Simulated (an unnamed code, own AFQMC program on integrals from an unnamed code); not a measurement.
**BSiH3 (singlet): AFQMC on the coupled-cluster ladder at distance Si1–B2 = 2.129 Å, cc-pVDZ**

Aim: compute BSiH3 (singlet) with auxiliary-field quantum Monte Carlo on the same integrals as coupled cluster, and set the energies side by side.

Method: cc-pVDZ, frozen cores; program: unnamed code, Gaussian basis, and an in-house AFQMC program on its integrals; all values are calculated.

To be run: PBE (unrestricted); r2SCAN (unrestricted); PBE0 (unrestricted); B3LYP (unrestricted); wB97M-V (unrestricted); B2PLYP (unrestricted); CCSD(T) on RHF; CCSDT(Q) on RHF; Phaseless AFQMC, CISD trial on RHF; Phaseless AFQMC, single-determinant trial on RHF; Free-projection AFQMC, CISD trial on RHF; Phaseless AFQMC, single-determinant trial on RHF; Phaseless AFQMC, first-order trial on RHF; UHF; CCSD(T) on UHF; CCSDT(Q) on UHF; Phaseless AFQMC, single-determinant trial on UHF; Free-projection AFQMC, CISD trial on UHF; Phaseless AFQMC, single-determinant trial on UHF; Phaseless AFQMC, first-order trial on UHF.

3 further runs of the same task are left out: 3 that didn't finish.

## Step 1: The geometry

The geometry derives from a PBE0/def2-TZVP stationary point (not a proven minimum). One bond is set to the value named and the two fragments are kept rigid.

5 atoms, charge 0, spin multiplicity 1.

Atoms are counted from 1 here; the program's logs count them from 0.

Bond lengths: Si1–B2 2.129 Å, Si1–H3 1.491 Å, Si1–H4 1.491 Å, Si1–H5 1.491 Å. Angles: B2–Si1–H3 110.0°, B2–Si1–H4 110.0°, B2–Si1–H5 110.0°, H3–Si1–H4 109.0°, H3–Si1–H5 109.0°, H4–Si1–H5 109.0°.

Geometry (Å):

```
Si   -0.5122   -0.0044    0.0004
B     1.6163    0.0140   -0.0014
H    -1.0336    1.3929    0.0029
H    -1.0144   -0.7115    1.2138
H    -1.0165   -0.7079   -1.2142
```

## Step 2: PBE (unrestricted)

File in.yaml:

```yaml
crystal:
  periodic: [false, false, false]
  atoms:
    - {symbol: Si, position_ang: [-0.512185, -0.004428, 0.000432]}
    - {symbol: B, position_ang: [1.616305, 0.013972, -0.001364]}
    - {symbol: H, position_ang: [-1.033635, 1.392915, 0.002926]}
    - {symbol: H, position_ang: [-1.014422, -0.711482, 1.213822]}
    - {symbol: H, position_ang: [-1.016501, -0.707925, -1.214162]}
basis:
  gaussian: {orbitals: cc-pVDZ}
magnetization: {spin_polarized: true, initial_magnetization: 0}
hamiltonian: {xc: {name: PBE}}
output: {orbitals: {seedname: orbitals}}
```

Run with:

```
dft run in.yaml --threads 1 --pin off --events-out ev --progress --plain --max-ram 1382MiB
```

The log of the run, shortened:

```text
Functional definition: PBE
  name "PBE"
  cite "Perdew, Burke & Ernzerhof, Phys. Rev. Lett. 77, 3865 (1996) doi:10.1103/PhysRevLett.77.3865"
  parent pbe
[...]
566 factors; their error is unknown
[...]
mean field -8592.43323470 eV, -315.7660972146 hartree, gradient 7.2e-6 eV, S^2 0.355317; 14 other end points of the search recorded, 0 dependent functions left out
reference -8592.43326773 eV, -315.7660984287 hartree; 11, 11 occupied and 36, 36 virtual orbitals, 566 factors
Total energy: -8592.43326773 eV, -315.7660984287 hartree
```

Wall time 10 s (1 thread of Intel Xeon Platinum 8488C (Sapphire Rapids), shared host).

From the report: ⟨S²⟩ of the determinant 0.355 (pure singlet: 0.00).

## Step 3: r2SCAN (unrestricted)

Changes to in.yaml since step 2:

```diff
@@ -11,3 +11,2 @@
 magnetization: {spin_polarized: true, initial_magnetization: 0}
-hamiltonian: {xc: {name: PBE}}
-output: {orbitals: {seedname: orbitals}}
+hamiltonian: {xc: {name: r2SCAN}}
```

Same command.

The log of the run, shortened:

```text
Functional definition: r2SCAN
  name "r2SCAN"
  cite "Furness, Kaplan, Ning, Perdew & Sun, J. Phys. Chem. Lett. 11, 8208 (2020) doi:10.1021/acs.jpclett.0c02405"
  cite "Furness, Kaplan, Ning, Perdew & Sun, J. Phys. Chem. Lett. 11, 9248 (2020) doi:10.1021/acs.jpclett.0c03077"
  parent r2scan
[...]
566 factors; their error is unknown
[...]
mean field -8596.62857934 eV, -315.9202732865 hartree, gradient 9.3e-7 eV, S^2 0.546761; 9 other end points of the search recorded, 0 dependent functions left out
reference -8596.62859010 eV, -315.9202736821 hartree; 11, 11 occupied and 36, 36 virtual orbitals, 566 factors
Total energy: -8596.62859010 eV, -315.9202736821 hartree
```

Run time: 27 s. Hardware: 1 thread of Intel Xeon Platinum 8488C (Sapphire Rapids), shared host.

From the report: ⟨S²⟩ of the determinant 0.547 (pure singlet: 0.00). The determinant is far from a pure spin state, so its energy mixes those of several spin states (harmless only where they are near-degenerate, as at dissociation).

## Step 4: PBE0 (unrestricted)

Changes to in.yaml since step 3:

```diff
@@ -11,2 +11,3 @@
 magnetization: {spin_polarized: true, initial_magnetization: 0}
-hamiltonian: {xc: {name: r2SCAN}}
+hamiltonian: {xc: {name: PBE0}}
+output: {orbitals: {seedname: orbitals}}
```

Launched as before.

The log of the run, shortened:

```text
Functional definition: PBE0
  name "PBE0"
  cite "Adamo & Barone, J. Chem. Phys. 110, 6158 (1999) doi:10.1063/1.478522"
  cite "Perdew, Burke & Ernzerhof, Phys. Rev. Lett. 77, 3865 (1996) doi:10.1103/PhysRevLett.77.3865"
  parent pbe
[...]
444 factors; integrals over basis functions are off by at most 9.9e-4 eV
[...]
mean field -8593.52869831 eV, -315.8063547598 hartree, gradient 7.4e-8 eV, S^2 0.415051; 7 other end points of the search recorded, 0 dependent functions left out
reference -8593.52872302 eV, -315.8063556681 hartree; 11, 11 occupied and 36, 36 virtual orbitals, 444 factors
Total energy: -8593.52872302 eV, -315.8063556681 hartree
```

Run time: 15 s. Hardware: 1 thread of Intel Xeon Platinum 8488C (Sapphire Rapids), shared host.

From the report: ⟨S²⟩ of the determinant 0.415 (pure singlet: 0.00).

## Step 5: B3LYP (unrestricted)

Changes to in.yaml since step 4:

```diff
@@ -11,3 +11,2 @@
 magnetization: {spin_polarized: true, initial_magnetization: 0}
-hamiltonian: {xc: {name: PBE0}}
-output: {orbitals: {seedname: orbitals}}
+hamiltonian: {xc: {name: B3LYP}}
```

Launched as before.

The log of the run, shortened:

```text
Functional definition: B3LYP
  name "B3LYP"
  cite "Stephens, Devlin, Chabalowski & Frisch, J. Phys. Chem. 98, 11623 (1994) doi:10.1021/j100096a001"
  cite "Becke, Phys. Rev. A 38, 3098 (1988) doi:10.1103/PhysRevA.38.3098"
  cite "Lee, Yang & Parr, Phys. Rev. B 37, 785 (1988) doi:10.1103/PhysRevB.37.785"
  cite "Vosko, Wilk & Nusair, Can. J. Phys. 58, 1200 (1980) doi:10.1139/p80-159"
[...]
444 factors; integrals over basis functions are off by at most 9.9e-4 eV
[...]
mean field -8598.73880440 eV, -315.9978226273 hartree, gradient 3.5e-7 eV, S^2 0.289975; 6 other end points of the search recorded, 0 dependent functions left out
reference -8598.73902862 eV, -315.9978308670 hartree; 11, 11 occupied and 36, 36 virtual orbitals, 444 factors
Total energy: -8598.73902862 eV, -315.9978308670 hartree
```

It took 21 s on 1 thread of Intel Xeon Platinum 8488C (Sapphire Rapids), shared host.

From the report: ⟨S²⟩ of the determinant 0.290 (pure singlet: 0.00).

## Step 6: wB97M-V (unrestricted)

Changes to in.yaml since step 5:

```diff
@@ -11,2 +11,3 @@
 magnetization: {spin_polarized: true, initial_magnetization: 0}
-hamiltonian: {xc: {name: B3LYP}}
+hamiltonian: {xc: {name: wB97M-V}}
+output: {orbitals: {seedname: orbitals}}
```

The command is unchanged.

The log of the run, shortened:

```text
Functional definition: wB97M-V
  name "wB97M-V"
  cite "Mardirossian & Head-Gordon, J. Chem. Phys. 144, 214110 (2016) doi:10.1063/1.4952647"
  cite "Becke, J. Chem. Phys. 107, 8554 (1997) doi:10.1063/1.475007"
  cite "Vydrov & Van Voorhis, J. Chem. Phys. 133, 244103 (2010) doi:10.1063/1.3521275"
  # Of w^i u^j: cxij and so on, Table III.
[...]
  gx(w, u) = 1 - cx + cx01*u + cx10*w
[...]
444 factors; integrals over basis functions are off by at most 9.9e-4 eV
169 factors; integrals over basis functions are off by at most 1.0e-5 eV
[...]
mean field -8596.75725028 eV, -315.9250018563 hartree, gradient 2.5e-5 eV, S^2 0.000000; 1 other end points of the search recorded, 0 dependent functions left out
reference -8596.75728749 eV, -315.9250032238 hartree; 11, 11 occupied and 36, 36 virtual orbitals, 444 factors
Total energy: -8596.75728749 eV, -315.9250032238 hartree
```

It took 3.9 s on 1 thread of Intel Xeon Platinum 8488C (Sapphire Rapids), shared host.

From the report: ⟨S²⟩ of the determinant 0.000 (pure singlet: 0.00).

## Step 7: B2PLYP (unrestricted)

Changes to in.yaml since step 6:

```diff
@@ -11,3 +11,3 @@
 magnetization: {spin_polarized: true, initial_magnetization: 0}
-hamiltonian: {xc: {name: wB97M-V}}
-output: {orbitals: {seedname: orbitals}}
+hamiltonian: {xc: {name: B2PLYP}}
+correlation: {electrons: outside_noble_gas}
```

The command is unchanged.

The log of the run, shortened:

```text
Functional definition: B2PLYP
  name "B2PLYP"
  cite "Grimme, J. Chem. Phys. 124, 034108 (2006) doi:10.1063/1.2148954"
  cite "Becke, Phys. Rev. A 38, 3098 (1988) doi:10.1103/PhysRevA.38.3098"
  cite "Lee, Yang & Parr, Phys. Rev. B 37, 785 (1988) doi:10.1103/PhysRevB.37.785"
[...]
444 factors; integrals over basis functions are off by at most 9.9e-4 eV
[...]
mean field -8592.13195817 eV, -315.7550255066 hartree, gradient 2.8e-10 eV, S^2 0.449595; 7 other end points of the search recorded, 0 dependent functions left out
6 core orbitals not correlated: weight in the atoms' cores, before any rotation towards them, 1.000 or more for the frozen orbitals, at most 0.000 for the correlated occupied ones
reference -8592.13209992 eV, -315.7550307157 hartree; 5, 5 occupied and 36, 36 virtual orbitals, 444 factors
second order -5.11600803 eV of doubles, -0.00000000 eV of singles
Total energy: -8593.51342209 eV, -315.8057933690 hartree
```

Wall time 58 s (1 thread of Intel Xeon Platinum 8488C (Sapphire Rapids), shared host).

From the report: ⟨S²⟩ of the determinant 0.450 (pure singlet: 0.00).

## Step 8: CCSD(T) on RHF

Changes to in.yaml since step 7:

```diff
@@ -10,4 +10,3 @@
   gaussian: {orbitals: cc-pVDZ}
-magnetization: {spin_polarized: true, initial_magnetization: 0}
-hamiltonian: {xc: {name: B2PLYP}}
-correlation: {electrons: outside_noble_gas}
+magnetization: {spin_polarized: false}
+correlation: {method: ccsd_t, electrons: outside_noble_gas, hamiltonian_folder: ham}
```

Launched as before.

The log of the run, shortened:

```text
Functional definition: HF
  name "HF"
  cite "Fock, Z. Phys. 61, 126 (1930) doi:10.1007/BF01340294"
  parent pbe
[...]
444 factors; integrals over basis functions are off by at most 9.9e-4 eV
[...]
mean field -8577.26343642 eV, -315.2086174106 hartree, gradient 2.2e-6 eV, S^2 0.000000; 0 other end points of the search recorded, 0 dependent functions left out; unrestricted orbitals would lower it
[...]
reference -8577.26343642 eV, -315.2086174106 hartree; 5, 5 occupied and 36, 36 virtual orbitals, 444 factors
second order -4.28765437 eV of doubles, -0.00000000 eV of singles
cycle   1  -5.18160596 eV  change   -8.9e-1 eV  update   8.6e-2
[...]
cycle  11  -5.64417528 eV  change   -1.9e-6 eV  update   5.7e-6
perturbative correction -0.14379686 eV, -0.0052844370 hartree
Total energy: -8583.05140856 eV, -315.4213214635 hartree
```

It took 0.42 s on 1 thread of Intel Xeon Platinum 8488C (Sapphire Rapids), shared host.

From the report: correlation -5.7880 eV; T1 0.017; largest double amplitude 0.10.

This run also writes the integrals to the folder ham.

## Step 9: CCSDT(Q) on RHF

Changes to in.yaml since step 8:

```diff
@@ -11,2 +11,2 @@
 magnetization: {spin_polarized: false}
-correlation: {method: ccsd_t, electrons: outside_noble_gas, hamiltonian_folder: ham}
+correlation: {method: ccsdt_q, electrons: outside_noble_gas}
```

Launched as before.

The log of the run, shortened:

```text
Functional definition: HF
  name "HF"
  cite "Fock, Z. Phys. 61, 126 (1930) doi:10.1007/BF01340294"
  parent pbe
[...]
901 factors; integrals over basis functions are off by at most 1.9e-7 eV
[...]
mean field -8577.26346319 eV, -315.2086183944 hartree, gradient 2.2e-6 eV, S^2 0.000000; 0 other end points of the search recorded, 0 dependent functions left out; unrestricted orbitals would lower it
[...]
reference -8577.26346319 eV, -315.2086183944 hartree; 5, 5 occupied and 36, 36 virtual orbitals, 901 factors
second order -4.28768768 eV of doubles, -0.00000000 eV of singles
cycle   1  -5.18159051 eV  change   -8.9e-1 eV  update   9.2e-2
[...]
cycle  17  -5.82118105 eV  change    8.5e-7 eV  update   2.8e-7
perturbative correction -0.00760754 eV, -0.0002795718 hartree
Total energy: -8583.09225178 eV, -315.4228224240 hartree
```

Wall time 4.6 s (1 thread of Intel Xeon Platinum 8488C (Sapphire Rapids), shared host).

From the report: correlation -5.8288 eV; T1 0.018; largest double amplitude 0.11.

## Step 10: Phaseless AFQMC, CISD trial on RHF

It reads the integrals that the CCSD(T) run on this determinant wrote.

Run with:

```
afqmc ham --method phaseless --trial cisd --walkers 60 --populations 1 --least-time 40 --time-step 0.005 --steps-per-block 50 --equilibration-blocks 28 --max-blocks 300 --target-error 0.00038 --factor-cut 1e-05 --seed 3366 --release-times 0.24,0.51,0.99,1.62,2.4 --release-step 0.03 --release-every 4 --taylor-order 6
```

The log of the run:

```text
orbitals 41  electrons 5 5  factors 307 of 444
reference energy -315.20861741 Eh
CCSD correlation -0.20741923 Eh in 12 cycles, weight of the determinant in the CISD state 0.8494
energy of the start -315.416037 Eh
 block  time / (1/Eh)  mean weight  energy / Eh
     1     0.250  0.9993  -315.412361
     2     0.500  0.9992  -315.412751
     3     0.750  1.0005  -315.414790
     4     1.000  1.0004  -315.414525
     5     1.250  0.9982  -315.416321
     6     1.500  1.0006  -315.416105
     7     1.750  0.9995  -315.417741
     8     2.000  0.9990  -315.418286
     9     2.250  1.0010  -315.419311
    10     2.500  1.0016  -315.417802
    17     4.250  0.9995  -315.424568
    25     6.250  0.9997  -315.417775
    33     8.250  1.0008  -315.423420
    41    10.250  0.9998  -315.421658
    49    12.250  0.9993  -315.426066
    57    14.250  0.9991  -315.417381
    65    16.250  1.0032  -315.413541
    73    18.250  1.0003  -315.416781
    81    20.250  1.0023  -315.422011
    89    22.250  0.9976  -315.421102
    97    24.250  0.9994  -315.418388
   105    26.250  0.9997  -315.418449
   113    28.250  0.9996  -315.427502
   121    30.250  1.0006  -315.426364
   129    32.250  0.9974  -315.423774
   137    34.250  0.9999  -315.420012
   145    36.250  1.0034  -315.427336
   153    38.250  1.0007  -315.425152
   161    40.250  1.0015  -315.418163
   169    42.250  1.0011  -315.423509
   177    44.250  1.0006  -315.425877
   185    46.250  0.9978  -315.425599
   193    48.250  1.0001  -315.421815
   201    50.250  1.0032  -315.419881
   209    52.250  1.0009  -315.424633
   217    54.250  0.9992  -315.421272
   225    56.250  1.0001  -315.417280
   233    58.250  1.0001  -315.421991
   241    60.250  0.9993  -315.422083
   249    62.250  0.9993  -315.421885
   257    64.250  0.9982  -315.419475
   265    66.250  1.0015  -315.418545
   273    68.250  0.9984  -315.420634
   281    70.250  1.0009  -315.427028
   289    72.250  0.9996  -315.418125
   297    74.250  1.0007  -315.418179
   305    76.250  0.9976  -315.417951
   313    78.250  1.0012  -315.427088
   321    80.250  0.9991  -315.423851
blocks merged  error / Eh  count
     1  0.000226  300
     2  0.000284  150
     4  0.000348  75
     8  0.000417  37
    16  0.000463  18
    32  0.000437  9
released: time / (1/Eh)  energy / Eh  error  mean overlap
  0.24  -315.422593  0.000364  1.0027
  0.51  -315.422671  0.000331  0.9895
  0.99  -315.422894  0.000389  0.9867
  1.62  -315.423305  0.000441  0.9824
  2.40  -315.423009  0.000490  0.9732
energy -315.422392 +/- 0.000463 Eh
```

Energy -8583.0805 ± 0.0126 eV. Caveats: constraint bias not in the error.

(Part 1 of 3 ends here.)
